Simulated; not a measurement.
# BH2− (triplet): correlated methods under varied settings at scale of all distances = 1.000

What do other methods and options give for BH2− (triplet) at this geometry, and how long do they take?

Method: the settings change from run to run; program: unnamed code, Gaussian basis.

17 further runs of the same task are left out: 12 that didn't finish, 5 set aside as unsound or not needed.

## (1) The geometry

The geometry derives from a PBE0/def2-TZVPD stationary point (not a proven minimum). All distances are scaled together.

3 atoms, charge -1, spin multiplicity 3.

Atoms are counted from 1 here; the program's logs count them from 0.

Bond lengths: B1–H2 1.209 Å, B1–H3 1.209 Å. Angles: H2–B1–H3 128.9°.

## (2) CASCI(4,4)/def2-SVP

The input, in.yaml:

```yaml
crystal:
  periodic: [false, false, false]
  atoms:
    - {symbol: B, position_ang: [0.000000, -0.081894, 0.000000]}
    - {symbol: H, position_ang: [0.000000, 0.439190, -1.091073]}
    - {symbol: H, position_ang: [0.000000, 0.439190, 1.091073]}
basis:
  gaussian: {orbitals: def2-SVP}
total_charge: -1
magnetization: {spin_polarized: false, initial_magnetization: 2}
correlation: {active_space: {window: {electrons: 4, orbitals: 4}, fixed_orbitals: true}}
output: {forces: true}
```

The run is started by

```
$ dft run in.yaml --threads 1 --pin off --events-out ev --progress --plain --max-ram 2393MiB
```

The log of the run:

```text
Functional definition: HF
  name "HF"
  cite "Fock, Z. Phys. 61, 126 (1930) doi:10.1007/BF01340294"
  parent pbe
  exchange = exact_x
  correlation = 0
250 factors; integrals over basis functions are off by at most 9.4e-4 eV
mean field evaluation 1: about -698.1743 eV, gradient 1.2e1 eV
mean field evaluation 2: about -698.1753 eV, gradient 1.2e1 eV
mean field evaluation 4: about -699.3509 eV, gradient 9.1e-1 eV
mean field evaluation 8: about -699.3609 eV, gradient 9.3e-4 eV
mean field -699.36094819 eV, -25.7010408020 hartree, gradient 2.7e-6 eV, S^2 2.000000; 0 other end points of the search recorded, 0 dependent functions left out
reference -699.36094819 eV, -25.7010408020 hartree; 5, 3 occupied and 19, 21 virtual orbitals, 250 factors
state -699.38745418 eV, -25.7020148794 hartree
the calculation of the forces begins
Total energy: -699.38745418 eV, -25.7020148794 hartree
Atom 0 at     0.000000    -0.081894     0.000000 Å, force     0.000000    -0.702778    -0.000000 eV/Å
Atom 1 at     0.000000     0.439190    -1.091073 Å, force    -0.000000     0.351389    -0.255126 eV/Å
Atom 2 at     0.000000     0.439190     1.091073 Å, force     0.000000     0.351389     0.255126 eV/Å
Dipole moment:     0.000000     0.187697     0.000000 e Å
```

Wall time 0.12 s (1 thread of AMD EPYC 7R43, shared host).

From the report: 8 determinants; active occupations 2.00, 1.00, 1.00, 0.00.

## (3) CASCI(8,7)/6-31G

The input, in.yaml:

```yaml
crystal:
  periodic: [false, false, false]
  atoms:
    - {symbol: B, position_ang: [0.000000, -0.081894, 0.000000]}
    - {symbol: H, position_ang: [0.000000, 0.439190, -1.091073]}
    - {symbol: H, position_ang: [0.000000, 0.439190, 1.091073]}
basis:
  gaussian: {orbitals: 6-31G}
total_charge: -1
magnetization: {spin_polarized: false, initial_magnetization: 2}
hamiltonian: {pseudopotentials: {relativity: none}}
correlation: {active_space: {window: {electrons: 8, orbitals: 7}, fixed_orbitals: true}}
accuracy: high
```

The command is unchanged.

The log of the run:

```text
Functional definition: HF
  name "HF"
  cite "Fock, Z. Phys. 61, 126 (1930) doi:10.1007/BF01340294"
  parent pbe
  exchange = exact_x
  correlation = 0
296 factors; integrals over basis functions are off by at most 8.2e-9 eV
mean field evaluation 1: about -698.0018 eV, gradient 1.1e1 eV
mean field evaluation 2: about -698.0007 eV, gradient 1.1e1 eV
mean field evaluation 4: about -699.0866 eV, gradient 6.6e-1 eV
mean field evaluation 8: about -699.0921 eV, gradient 5.8e-4 eV
mean field -699.09213025 eV, -25.6911619251 hartree, gradient 2.8e-8 eV, S^2 2.000000; 0 other end points of the search recorded, 0 dependent functions left out
reference -699.09213025 eV, -25.6911619251 hartree; 5, 3 occupied and 8, 10 virtual orbitals, 296 factors
state -699.44616348 eV, -25.7041724061 hartree
Total energy: -699.44616348 eV, -25.7041724061 hartree
```

It took 0.12 s on 1 thread of AMD EPYC 7R43, shared host.

From the report: 304 determinants; active occupations 2.00, 1.99, 1.99, 1.00, 1.00, 0.01, 0.01.

## (4) CASSCF(2,3)/6-31++G**

The input, in.yaml:

```yaml
crystal:
  periodic: [false, false, false]
  atoms:
    - {symbol: B, position_ang: [0.000000, -0.081894, 0.000000]}
    - {symbol: H, position_ang: [0.000000, 0.439190, -1.091073]}
    - {symbol: H, position_ang: [0.000000, 0.439190, 1.091073]}
basis:
  gaussian: {orbitals: "6-31++G**"}
total_charge: -1
magnetization: {spin_polarized: false, initial_magnetization: 2}
correlation: {active_space: {window: {electrons: 2, orbitals: 3}, states: [{multiplicity: 3, weights: [1, 0.5]}], root: 1}}
accuracy: high
scf: {lower_state_search: off}
```

Same command.

The log of the run:

```text
Functional definition: HF
  name "HF"
  cite "Fock, Z. Phys. 61, 126 (1930) doi:10.1007/BF01340294"
  parent pbe
  exchange = exact_x
  correlation = 0
these checks for a lower state are left out or cut short: stability, starts, cluster_reference, orbital_swaps, neighbouring_geometries, increment
568 factors; integrals over basis functions are off by at most 3.0e-9 eV
mean field evaluation 1: about -697.8209 eV, gradient 1.6e1 eV
mean field evaluation 2: about -697.8328 eV, gradient 1.6e1 eV
mean field evaluation 4: about -700.2353 eV, gradient 1.9e0 eV
mean field evaluation 8: about -700.2976 eV, gradient 5.1e-3 eV
mean field -700.29765191 eV, -25.7354640287 hartree, gradient 8.5e-8 eV, S^2 2.000000; 0 other end points of the search recorded, 0 dependent functions left out
reference -700.29765191 eV, -25.7354640287 hartree; 5, 3 occupied and 26, 28 virtual orbitals, 568 factors
state -700.24436076 eV, -25.7335056154 hartree
state -698.30983249 eV, -25.6624130127 hartree
Total energy: -698.30983249 eV, -25.6624130127 hartree
Checks for a lower state left out: stability, starts, cluster_reference, orbital_swaps, neighbouring_geometries, increment
```

It took 0.21 s on 1 thread of AMD EPYC 7R43, shared host.

From the report: 9 determinants; active occupations (of the averaged states) 1.00, 0.67, 0.33.

## (5) MP2 on ROHF/6-31++G**

Edit in.yaml of step 4 so:

```diff
@@ -10,4 +10,3 @@
 magnetization: {spin_polarized: false, initial_magnetization: 2}
-correlation: {active_space: {window: {electrons: 2, orbitals: 3}, states: [{multiplicity: 3, weights: [1, 0.5]}], root: 1}}
+correlation: {method: mp2, electrons: all}
 accuracy: high
-scf: {lower_state_search: off}
```

Launched as before.

The log of the run:

```text
Functional definition: HF
  name "HF"
  cite "Fock, Z. Phys. 61, 126 (1930) doi:10.1007/BF01340294"
  parent pbe
  exchange = exact_x
  correlation = 0
568 factors; integrals over basis functions are off by at most 3.0e-9 eV
mean field evaluation 1: about -697.8209 eV, gradient 1.6e1 eV
mean field evaluation 2: about -697.8328 eV, gradient 1.6e1 eV
mean field evaluation 4: about -700.2353 eV, gradient 1.9e0 eV
mean field evaluation 8: about -700.2976 eV, gradient 5.1e-3 eV
mean field evaluation 16: about -700.2977 eV, gradient 8.5e-8 eV
mean field -700.29765191 eV, -25.7354640287 hartree, gradient 8.5e-8 eV, S^2 2.000000; 0 other end points of the search recorded, 0 dependent functions left out
reference -700.29765191 eV, -25.7354640287 hartree; 5, 3 occupied and 26, 28 virtual orbitals, 568 factors
second order -2.34558383 eV of doubles, -0.03207274 eV of singles
Total energy: -702.67530848 eV, -25.8228412961 hartree
```

Run time: 0.21 s. Hardware: 1 thread of AMD EPYC 7R43, shared host.

## (6) NEVPT4(SD)(2,8)/6-31++G**

Edit in.yaml of step 5 so:

```diff
@@ -10,3 +10,2 @@
 magnetization: {spin_polarized: false, initial_magnetization: 2}
-correlation: {method: mp2, electrons: all}
-accuracy: high
+correlation: {method: fic_nevpt4_sd, electrons: outside_noble_gas, active_space: {window: {electrons: 2, orbitals: 8}}}
```

The command is unchanged.

The log of the run:

```text
Functional definition: HF
  name "HF"
  cite "Fock, Z. Phys. 61, 126 (1930) doi:10.1007/BF01340294"
  parent pbe
  exchange = exact_x
  correlation = 0
281 factors; integrals over basis functions are off by at most 1.2e-3 eV
mean field evaluation 1: about -697.8209 eV, gradient 1.6e1 eV
mean field evaluation 2: about -697.8328 eV, gradient 1.6e1 eV
mean field evaluation 4: about -700.2352 eV, gradient 1.9e0 eV
mean field evaluation 8: about -700.2976 eV, gradient 5.1e-3 eV
mean field -700.29764523 eV, -25.7354637834 hartree, gradient 2.7e-6 eV, S^2 2.000000; 0 other end points of the search recorded, 0 dependent functions left out
reference -700.29764523 eV, -25.7354637834 hartree; 5, 3 occupied and 26, 28 virtual orbitals, 281 factors
state -700.48840773 eV, -25.7424741762 hartree
state -700.48840773 eV, -25.7424741762 hartree; corrected -703.02042616 eV, -25.8355241371 hartree
Total energy: -703.02042616 eV, -25.8355241371 hartree
```

It took 1.6 s on 1 thread of AMD EPYC 7R43, shared host.

From the report: 20 determinants; active occupations 0.99, 0.99, 0.01, 0.01, 0.00, 0.00, 0.00, 0.00.

## (7) MRCISD+Q(2,7)/6-31++G**

Edit in.yaml of step 6 so:

```diff
@@ -10,2 +10,2 @@
 magnetization: {spin_polarized: false, initial_magnetization: 2}
-correlation: {method: fic_nevpt4_sd, electrons: outside_noble_gas, active_space: {window: {electrons: 2, orbitals: 8}}}
+correlation: {method: fic_mrcisd_q, electrons: valence, active_space: {window: {electrons: 2, orbitals: 7}, states: [{multiplicity: 3, weights: [1, 1, 0.5]}], root: 1}}
```

Launched as before.

The log of the run:

```text
Functional definition: HF
  name "HF"
  cite "Fock, Z. Phys. 61, 126 (1930) doi:10.1007/BF01340294"
  parent pbe
  exchange = exact_x
  correlation = 0
495 factors; integrals over basis functions are off by at most 1.9e-7 eV
mean field evaluation 1: about -697.8209 eV, gradient 1.6e1 eV
mean field evaluation 2: about -697.8328 eV, gradient 1.6e1 eV
mean field evaluation 4: about -700.2353 eV, gradient 1.9e0 eV
mean field evaluation 8: about -700.2976 eV, gradient 5.1e-3 eV
mean field -700.29765188 eV, -25.7354640279 hartree, gradient 2.7e-6 eV, S^2 2.000000; 0 other end points of the search recorded, 0 dependent functions left out
reference -700.29765188 eV, -25.7354640279 hartree; 5, 3 occupied and 26, 28 virtual orbitals, 495 factors
state -700.41373869 eV, -25.7397301393 hartree
state -698.68372221 eV, -25.6761532064 hartree
state -698.41981245 eV, -25.6664547015 hartree
contracted CI cycle   1: correlation 0.00000000 eV, 0.0000000000 hartree, residual 1.33e1 eV
contracted CI cycle   2: correlation -2.44127743 eV, -0.0897152907 hartree, residual 2.30e0 eV
contracted CI cycle   3: correlation -2.53641626 eV, -0.0932115784 hartree, residual 6.41e-1 eV
contracted CI cycle   4: correlation -2.54340772 eV, -0.0934685096 hartree, residual 1.54e-1 eV
contracted CI cycle   5: correlation -2.54387420 eV, -0.0934856525 hartree, residual 4.01e-2 eV
contracted CI cycle   6: correlation -2.54390780 eV, -0.0934868872 hartree, residual 1.26e-2 eV
contracted CI cycle   7: correlation -2.54391113 eV, -0.0934870095 hartree, residual 3.34e-3 eV
contracted CI cycle   8: correlation -2.54391136 eV, -0.0934870183 hartree, residual 9.62e-4 eV
contracted CI cycle   9: correlation -2.54391139 eV, -0.0934870191 hartree, residual 3.37e-4 eV
state -700.41373869 eV, -25.7397301393 hartree; corrected -703.08932112 eV, -25.8380559799 hartree
contracted CI cycle   1: correlation 0.00000000 eV, 0.0000000000 hartree, residual 1.29e1 eV
contracted CI cycle   2: correlation -2.35079439 eV, -0.0863901006 hartree, residual 2.15e0 eV
contracted CI cycle   3: correlation -2.43442152 eV, -0.0894633406 hartree, residual 5.69e-1 eV
contracted CI cycle   4: correlation -2.44052873 eV, -0.0896877765 hartree, residual 1.64e-1 eV
contracted CI cycle   5: correlation -2.44109805 eV, -0.0897086986 hartree, residual 5.33e-2 eV
contracted CI cycle   6: correlation -2.44117055 eV, -0.0897113629 hartree, residual 2.16e-2 eV
contracted CI cycle   7: correlation -2.44118077 eV, -0.0897117387 hartree, residual 6.57e-3 eV
contracted CI cycle   8: correlation -2.44118174 eV, -0.0897117744 hartree, residual 2.13e-3 eV
contracted CI cycle   9: correlation -2.44118185 eV, -0.0897117781 hartree, residual 7.05e-4 eV
state -698.68372221 eV, -25.6761532064 hartree; corrected -701.24805917 eV, -25.7703908515 hartree
contracted CI cycle   1: correlation 0.00000000 eV, 0.0000000000 hartree, residual 1.29e1 eV
contracted CI cycle   2: correlation -2.30793856 eV, -0.0848151776 hartree, residual 2.13e0 eV
contracted CI cycle   3: correlation -2.38974380 eV, -0.0878214648 hartree, residual 5.48e-1 eV
contracted CI cycle   4: correlation -2.39539576 eV, -0.0880291704 hartree, residual 1.50e-1 eV
contracted CI cycle   5: correlation -2.39583549 eV, -0.0880453301 hartree, residual 4.40e-2 eV
contracted CI cycle   6: correlation -2.39588243 eV, -0.0880470555 hartree, residual 1.71e-2 eV
contracted CI cycle   7: correlation -2.39588850 eV, -0.0880472785 hartree, residual 5.30e-3 eV
contracted CI cycle   8: correlation -2.39588909 eV, -0.0880473000 hartree, residual 1.56e-3 eV
contracted CI cycle   9: correlation -2.39588914 eV, -0.0880473019 hartree, residual 4.48e-4 eV
state -698.41981245 eV, -25.6664547015 hartree; corrected -700.93174052 eV, -25.7587663554 hartree
Total energy: -701.24805917 eV, -25.7703908515 hartree
```

Run time: 2.2 s. Hardware: 1 thread of AMD EPYC 7R43, shared host.

From the report: 16 determinants; active occupations (of the averaged states) 0.98, 0.40, 0.40, 0.20, 0.01, 0.01, 0.00.

## (8) CASSCF(2,4)/6-31G

The input, in.yaml:

```yaml
crystal:
  periodic: [false, false, false]
  atoms:
    - {symbol: B, position_ang: [0.000000, -0.081894, 0.000000]}
    - {symbol: H, position_ang: [0.000000, 0.439190, -1.091073]}
    - {symbol: H, position_ang: [0.000000, 0.439190, 1.091073]}
basis:
  gaussian: {orbitals: 6-31G}
total_charge: -1
magnetization: {spin_polarized: false, initial_magnetization: 2}
correlation: {active_space: {window: {electrons: 2, orbitals: 4}}}
```

Launched as before.

The log of the run:

```text
Functional definition: HF
  name "HF"
  cite "Fock, Z. Phys. 61, 126 (1930) doi:10.1007/BF01340294"
  parent pbe
  exchange = exact_x
  correlation = 0
190 factors; integrals over basis functions are off by at most 2.7e-4 eV
mean field evaluation 1: about -698.0018 eV, gradient 1.1e1 eV
mean field evaluation 2: about -698.0007 eV, gradient 1.1e1 eV
mean field evaluation 4: about -699.0866 eV, gradient 6.6e-1 eV
mean field evaluation 8: about -699.0921 eV, gradient 5.8e-4 eV
mean field -699.09211712 eV, -25.6911614427 hartree, gradient 3.0e-6 eV, S^2 2.000000; 0 other end points of the search recorded, 0 dependent functions left out
reference -699.09211712 eV, -25.6911614427 hartree; 5, 3 occupied and 8, 10 virtual orbitals, 190 factors
state -699.16045638 eV, -25.6936728640 hartree
Total energy: -699.16045638 eV, -25.6936728640 hartree
```

It took 0.12 s on 1 thread of AMD EPYC 7R43, shared host.

From the report: 16 determinants; active occupations 1.00, 1.00, 0.00, 0.00.

## (9) NEVPT2(4,4)/cc-pVDZ

Edit in.yaml of step 8 so:

```diff
@@ -7,5 +7,7 @@
 basis:
-  gaussian: {orbitals: 6-31G}
+  gaussian: {orbitals: cc-pVDZ}
 total_charge: -1
 magnetization: {spin_polarized: false, initial_magnetization: 2}
-correlation: {active_space: {window: {electrons: 2, orbitals: 4}}}
+correlation: {method: sc_nevpt2, electrons: all, active_space: {window: {electrons: 4, orbitals: 4}}}
+accuracy: high
+output: {forces: true}
```

The command is unchanged.

The log of the run:

```text
Functional definition: HF
  name "HF"
  cite "Fock, Z. Phys. 61, 126 (1930) doi:10.1007/BF01340294"
  parent pbe
  exchange = exact_x
  correlation = 0
463 factors; integrals over basis functions are off by at most 2.3e-9 eV
mean field evaluation 1: about -698.6734 eV, gradient 1.1e1 eV
mean field evaluation 2: about -698.6739 eV, gradient 1.1e1 eV
mean field evaluation 4: about -699.8664 eV, gradient 9.5e-1 eV
mean field evaluation 8: about -699.8796 eV, gradient 8.8e-4 eV
mean field -699.87960090 eV, -25.7201009377 hartree, gradient 1.3e-8 eV, S^2 2.000000; 0 other end points of the search recorded, 0 dependent functions left out
reference -699.87960090 eV, -25.7201009377 hartree; 5, 3 occupied and 19, 21 virtual orbitals, 463 factors
state -700.25419082 eV, -25.7338668632 hartree
state -700.25419082 eV, -25.7338668632 hartree; corrected -702.15769478 eV, -25.8038193435 hartree
the calculation of the forces begins
WARN: the results are in doubt because the forces break the atoms' symmetry
Total energy: -702.15769478 eV, -25.8038193435 hartree
Atom 0 at     0.000000    -0.081894     0.000000 Å, force    -0.000000    -0.660436    -0.277031 eV/Å
Atom 1 at     0.000000     0.439190    -1.091073 Å, force     0.000000     0.264065    -0.252137 eV/Å
Atom 2 at     0.000000     0.439190     1.091073 Å, force     0.000000     0.396371     0.529168 eV/Å
Dipole moment:     0.000000     0.169123     0.008952 e Å
In doubt: the forces break the atoms' symmetry
```

It took 0.39 s on 1 thread of AMD EPYC 7R43, shared host.

From the report: 18 determinants; active occupations 1.98, 1.00, 1.00, 0.02. The program marks this result as in doubt; its last lines say why.

## (10) NEVPT2(4,10)/6-31++G**

The input, in.yaml:

```yaml
crystal:
  periodic: [false, false, false]
  atoms:
    - {symbol: B, position_ang: [0.000000, -0.081894, 0.000000]}
    - {symbol: H, position_ang: [0.000000, 0.439190, -1.091073]}
    - {symbol: H, position_ang: [0.000000, 0.439190, 1.091073]}
basis:
  gaussian: {orbitals: "6-31++G**"}
total_charge: -1
magnetization: {spin_polarized: false, initial_magnetization: 2}
correlation: {method: sc_nevpt2, electrons: outside_noble_gas, active_space: {window: {electrons: 4, orbitals: 10}}}
output: {forces: true}
```

The command is unchanged.

The log of the run:

```text
Functional definition: HF
  name "HF"
  cite "Fock, Z. Phys. 61, 126 (1930) doi:10.1007/BF01340294"
  parent pbe
  exchange = exact_x
  correlation = 0
281 factors; integrals over basis functions are off by at most 1.2e-3 eV
mean field evaluation 1: about -697.8209 eV, gradient 1.6e1 eV
mean field evaluation 2: about -697.8328 eV, gradient 1.6e1 eV
mean field evaluation 4: about -700.2352 eV, gradient 1.9e0 eV
mean field evaluation 8: about -700.2976 eV, gradient 5.1e-3 eV
mean field -700.29764523 eV, -25.7354637834 hartree, gradient 2.7e-6 eV, S^2 2.000000; 0 other end points of the search recorded, 0 dependent functions left out
reference -700.29764523 eV, -25.7354637834 hartree; 5, 3 occupied and 26, 28 virtual orbitals, 281 factors
state -701.51839946 eV, -25.7803256739 hartree
state -701.51839946 eV, -25.7803256739 hartree; corrected -702.68482854 eV, -25.8231911519 hartree
the calculation of the forces begins
WARN: the results are in doubt because the forces break the atoms' symmetry
Total energy: -702.68482854 eV, -25.8231911519 hartree
Atom 0 at     0.000000    -0.081894     0.000000 Å, force     0.000000     0.155063     0.301985 eV/Å
Atom 1 at     0.000000     0.439190    -1.091073 Å, force    -0.000000    -0.005419     0.036970 eV/Å
Atom 2 at     0.000000     0.439190     1.091073 Å, force     0.000000    -0.149644    -0.338955 eV/Å
Dipole moment:    -0.000000     0.292278    -0.005216 e Å
In doubt: the forces break the atoms' symmetry
```

It took 6 s on 1 thread of AMD EPYC 7R43, shared host.

From the report: 1,008 determinants; active occupations 1.96, 0.99, 0.99, 0.02, 0.01, 0.01, 0.01, 0.00, 0.00, 0.00. Mind the lines of doubt at the end of the log.

## (11) All runs side by side

Where basis and cores are those of an earlier FCI/6-31++G** run (-703.1217 eV), and the state is the same kind, the miss against it is given. † marks a result that the program doubts.

| level | correlated | functions | energy (eV) | from FCI (meV) | time |
| --- | --- | --- | --- | --- | --- |
| CASCI(4,4)/def2-SVP |  | 24 | -699.3875 |  | 0.12 s |
| CASCI(8,7)/6-31G |  | 13 | -699.4462 |  | 0.12 s |
| CASSCF(2,3)/6-31++G** (excited root 1 of an average) |  | 31 | -698.3098 |  | 0.21 s |
| MP2 on ROHF/6-31++G** | all | 31 | -702.6753 |  | 0.21 s |
| NEVPT4(SD)(2,8)/6-31++G** | outside noble gas | 31 | -703.0204 | 101.3 | 1.6 s |
| MRCISD+Q(2,7)/6-31++G** (excited root 1 of an average) | valence | 31 | -701.2481 |  | 2.2 s |
| CASSCF(2,4)/6-31G |  | 13 | -699.1605 |  | 0.12 s |
| NEVPT2(4,4)/cc-pVDZ † | all | 24 | -702.1577 |  | 0.39 s |
| NEVPT2(4,10)/6-31++G** † | outside noble gas | 31 | -702.6848 | 436.9 | 6 s |

## (12) What came out

```
quantity                          value
    runs                              9
quickest    CASCI(4,4)/def2-SVP, 0.12 s
 slowest  NEVPT2(4,10)/6-31++G** †, 6 s
```

What this shows: Total energies in different bases, with other cores or another treatment of relativity can't be set against each other. NEVPT2(4,10)/6-31++G** † took 50 times as long as CASCI(4,4)/def2-SVP; the jobs differ in more than the method. Among the correlated runs with a miss given, it spans +101 to +437 meV.
